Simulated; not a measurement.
# NH3F (doublet): one geometry, many settings at distance N1–H4 along a hydrogen transfer = 1.012 Å

What do other methods and options give for NH3F (doublet) at this geometry, and how long do they take?

Program: an electronic-structure code, Gaussian basis. Level of theory: the settings change from run to run. These are calculated values, not measurements.

7 further runs of the same task are left out: 1 for a mislabelled method, 6 that didn't finish.

**1. What is computed**

The geometry derives from fragments relaxed apart (PBE0/def2-TZVP) and kept rigid, so it is no stationary point. A hydrogen atom is moved between rigid fragments.

5 atoms, charge 0, spin multiplicity 2.

Atoms are counted from 1 here; the program's logs count them from 0.

Bond lengths: N1–H2 1.012 Å, N1–H3 1.012 Å, N1–H4 1.012 Å. Angles: H2–N1–H3 107.1°, H2–N1–H4 107.1°, H3–N1–H4 107.1°.

**2. MP2 on UHF/def2-SVP**

The input, in.yaml:

```yaml
crystal:
  periodic: [false, false, false]
  atoms:
    - {symbol: N, position_ang: [-1.322583, -0.015822, -0.024626]}
    - {symbol: H, position_ang: [-1.619863, 0.952012, -0.024625]}
    - {symbol: H, position_ang: [-1.619862, -0.418121, 0.855634]}
    - {symbol: H, position_ang: [-0.310123, -0.015821, -0.024626]}
    - {symbol: F, position_ang: [1.163417, -0.015821, -0.024626]}
basis:
  gaussian: {orbitals: def2-SVP}
magnetization: {spin_polarized: true, initial_magnetization: 1}
correlation: {method: mp2, electrons: valence}
```

On the command line:

```console
$ dft run in.yaml --threads 1 --pin off --events-out ev --progress --plain --max-ram 2393MiB
```

Output:

```text
Functional definition: HF
  name "HF"
  cite "Fock, Z. Phys. 61, 126 (1930) doi:10.1007/BF01340294"
  parent pbe
  exchange = exact_x
  correlation = 0
427 factors; integrals over basis functions are off by at most 1.2e-3 eV
mean field evaluation 1: about -4225.0073 eV, gradient 2.6e1 eV
mean field evaluation 2: about -4225.0363 eV, gradient 2.6e1 eV
mean field evaluation 4: about -4227.5430 eV, gradient 2.1e0 eV
mean field evaluation 8: about -4227.5950 eV, gradient 3.9e-1 eV
mean field evaluation 16: about -4227.6026 eV, gradient 1.5e-1 eV
mean field evaluation 32: about -4223.3351 eV, gradient 3.0e1 eV
mean field evaluation 64: about -4228.9896 eV, gradient 2.0e-3 eV
mean field evaluation 96: about -4228.7967 eV, gradient 2.5e-2 eV
mean field evaluation 128: about -4228.9025 eV, gradient 2.4e-1 eV
mean field evaluation 160: about -4228.8131 eV, gradient 5.9e-2 eV
mean field evaluation 192: about -4228.9824 eV, gradient 1.2e-1 eV
mean field evaluation 224: about -4227.6035 eV, gradient 2.7e-1 eV
mean field evaluation 256: about -4227.5715 eV, gradient 7.4e-1 eV
mean field evaluation 288: about -4227.6154 eV, gradient 4.3e-1 eV
mean field -4228.98956531 eV, -155.4125000130 hartree, gradient 2.7e-6 eV, S^2 0.758229; 13 other end points of the search recorded, 0 dependent functions left out
2 core orbitals not correlated: weight in the atoms' cores, before any rotation towards them, 1.000 or more for the frozen orbitals, at most 0.000 for the correlated occupied ones
reference -4228.98956531 eV, -155.4125000130 hartree; 8, 7 occupied and 33, 34 virtual orbitals, 427 factors
second order -9.06367500 eV of doubles, -0.00000000 eV of singles
Total energy: -4238.05324031 eV, -155.7455839257 hartree
```

Run time: 2.8 s. Hardware: 1 thread of Arm Neoverse V1, shared host.

From the report: ⟨S²⟩ of the determinant 0.758 (pure doublet: 0.75).

**3. MP2 on ROHF/cc-pVDZ**

Edit in.yaml of step 2 so:

```diff
@@ -9,4 +9,6 @@
 basis:
-  gaussian: {orbitals: def2-SVP}
-magnetization: {spin_polarized: true, initial_magnetization: 1}
+  gaussian: {orbitals: cc-pVDZ}
+magnetization: {spin_polarized: false, initial_magnetization: 1}
 correlation: {method: mp2, electrons: valence}
+scf: {lower_state_search: full}
+output: {forces: true}
```

The command is unchanged.

Output:

```text
Functional definition: HF
  name "HF"
  cite "Fock, Z. Phys. 61, 126 (1930) doi:10.1007/BF01340294"
  parent pbe
  exchange = exact_x
  correlation = 0
393 factors; integrals over basis functions are off by at most 1.3e-3 eV
mean field evaluation 1: about -4228.6301 eV, gradient 3.6e1 eV
mean field evaluation 2: about -4228.6602 eV, gradient 3.7e1 eV
mean field evaluation 4: about -4230.2274 eV, gradient 2.0e1 eV
mean field evaluation 8: about -4231.1274 eV, gradient 2.6e0 eV
mean field evaluation 16: about -4231.1735 eV, gradient 5.4e-2 eV
mean field evaluation 32: about -4232.4457 eV, gradient 9.6e-5 eV
mean field evaluation 64: about -4232.6140 eV, gradient 1.6e-5 eV
mean field evaluation 96: about -4232.4586 eV, gradient 4.0e-1 eV
mean field evaluation 128: about -4232.5167 eV, gradient 2.9e0 eV
mean field evaluation 160: about -4232.5709 eV, gradient 1.1e0 eV
mean field evaluation 192: about -4232.6140 eV, gradient 4.2e-2 eV
mean field evaluation 224: about -4231.1721 eV, gradient 2.9e-1 eV
mean field evaluation 256: about -4231.1072 eV, gradient 3.9e0 eV
mean field evaluation 288: about -4231.1727 eV, gradient 2.7e-1 eV
mean field -4232.61403159 eV, -155.5456966920 hartree, gradient 7.8e-7 eV, S^2 0.750000; 18 other end points of the search recorded, 0 dependent functions left out
mean field evaluation 320: about -4231.3076 eV, gradient 4.5e-1 eV
mean field evaluation 352: about -4232.6531 eV, gradient 2.6e-1 eV
mean field evaluation 384: about -4232.7465 eV, gradient 1.4e-1 eV
mean field evaluation 416: about -4232.6171 eV, gradient 7.3e-1 eV
mean field evaluation 448: about -4232.6948 eV, gradient 2.6e0 eV
2 core orbitals not correlated: weight in the atoms' cores, before any rotation towards them, 1.000 or more for the frozen orbitals, at most 0.000 for the correlated occupied ones
reference -4232.61403159 eV, -155.5456966920 hartree; 8, 7 occupied and 33, 34 virtual orbitals, 393 factors
second order -9.14953383 eV of doubles, -0.08946557 eV of singles
the calculation of the forces begins
Total energy: -4241.85303099 eV, -155.8852236576 hartree
Atom 0 at    -1.322583    -0.015822    -0.024626 Å, force    -0.929195    -0.404882    -0.630203 eV/Å
Atom 1 at    -1.619863     0.952012    -0.024625 Å, force     0.016596     0.388942     0.152723 eV/Å
Atom 2 at    -1.619862    -0.418121     0.855634 Å, force     0.016596    -0.022768     0.417231 eV/Å
Atom 3 at    -0.310123    -0.015821    -0.024626 Å, force    -0.126426    -0.014941    -0.023255 eV/Å
Atom 4 at     1.163417    -0.015821    -0.024626 Å, force     1.022430     0.053648     0.083503 eV/Å
Dipole moment:     0.031597     0.171623     0.267133 e Å
```

Wall time 3.1 s (1 thread of Arm Neoverse V1, shared host).

**4. HF/STO-3G**

Edit in.yaml of step 3 so:

```diff
@@ -9,6 +9,6 @@
 basis:
-  gaussian: {orbitals: cc-pVDZ}
+  gaussian: {orbitals: STO-3G}
 magnetization: {spin_polarized: false, initial_magnetization: 1}
-correlation: {method: mp2, electrons: valence}
-scf: {lower_state_search: full}
-output: {forces: true}
+hamiltonian: {xc: hf}
+accuracy: high
+output: {orbitals: {seedname: orbitals}}
```

Launched as before.

Output:

```text
Functional definition: HF
  name "HF"
  cite "Fock, Z. Phys. 61, 126 (1930) doi:10.1007/BF01340294"
  parent pbe
  exchange = exact_x
  correlation = 0
200 factors; integrals over basis functions are off by at most 2.9e-8 eV
mean field evaluation 1: about -4165.9427 eV, gradient 2.1e1 eV
mean field evaluation 2: about -4166.0020 eV, gradient 2.1e1 eV
mean field evaluation 4: about -4173.0902 eV, gradient 2.4e1 eV
mean field evaluation 8: about -4175.0316 eV, gradient 1.5e-1 eV
mean field evaluation 16: about -4175.0324 eV, gradient 1.1e-2 eV
mean field evaluation 32: about -4175.0352 eV, gradient 4.0e-2 eV
mean field evaluation 64: about -4174.8710 eV, gradient 2.8e0 eV
mean field evaluation 96: about -4175.0357 eV, gradient 1.3e-1 eV
mean field evaluation 128: about -4175.0318 eV, gradient 1.2e-8 eV
mean field -4175.03859566 eV, -153.4298384475 hartree, gradient 6.5e-9 eV, S^2 0.750000; 4 other end points of the search recorded, 0 dependent functions left out
reference -4175.03859566 eV, -153.4298384475 hartree; 10, 9 occupied and 3, 4 virtual orbitals, 200 factors
Total energy: -4175.03859566 eV, -153.4298384475 hartree
```

It took 0.15 s on 1 thread of Arm Neoverse V1, shared host.

**5. The runs in one table**

Where basis and cores are those of an earlier UCCSDT(Q)/cc-pVDZ run (-4242.8719 eV), and the state is the same kind, the miss against it is given.

```csv
level,correlated,functions,energy (eV),from UCCSDT(Q) (meV),time
MP2 on UHF/def2-SVP,valence,43,-4238.0532,,2.8 s
MP2 on ROHF/cc-pVDZ,valence,43,-4241.8530,1018.9,3.1 s
HF/STO-3G,,13,-4175.0386,,0.15 s
```

**6. Results**

| quantity | value |
| --- | --- |
| runs | 3 |
| quickest | HF/STO-3G, 0.15 s |
| slowest | MP2 on ROHF/cc-pVDZ, 3.1 s |

In words: Total energies in different bases, with other cores or another treatment of relativity can't be set against each other. MP2 on ROHF/cc-pVDZ took 21 times as long as HF/STO-3G; the jobs differ in more than the method.
